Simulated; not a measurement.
TlInTe2 (I4/mcm, No. 140)

Calculation: LDA (plane waves, PAW).

Settings: plane-wave cutoff 520 eV, 6×6×6 k mesh, Fermi–Dirac smearing 0.01 eV, scalar-relativistic PAW data made under PBE.

Cell (relaxed at this level):

```
InTlTe2
1.0
   -4.14304     4.14304     3.52263
    4.14304    -4.14304     3.52263
    4.14304     4.14304    -3.52263
Tl In Te
2 2 4
Direct
  0.25000   0.25000   0.00000
  0.75000   0.75000   0.00000
  0.75000   0.25000   0.50000
  0.25000   0.75000   0.50000
  0.68604   0.18604   0.87208
  0.18604   0.31396   0.50000
  0.31396   0.81396   0.12792
  0.81396   0.68604   0.50000
```

```
Quantity                           Result
------------  ---------------------------
band gap      0.13 eV (on the SCF k mesh)
Γ–Γ gap                           2.28 eV
bulk modulus                     30.4 GPa
```

Measured, for comparison: band gap 0.75 ± 0.05 eV (temperature not stated, midpoint of the printed range, thermal gap, spread of authors; as tabulated in arXiv:0804.1639).

Note: the bulk modulus is −V dP/dV from two relaxed cells at ±2 % in volume; the volume lies 7 % below that of the published cell.

Spin–orbit coupling is not included; it can close the smallest gap of 0.13 eV.

Static lattice: no zero-point or thermal effects.

Cost on a shared machine: about 2.7 core-minutes (a rough figure).
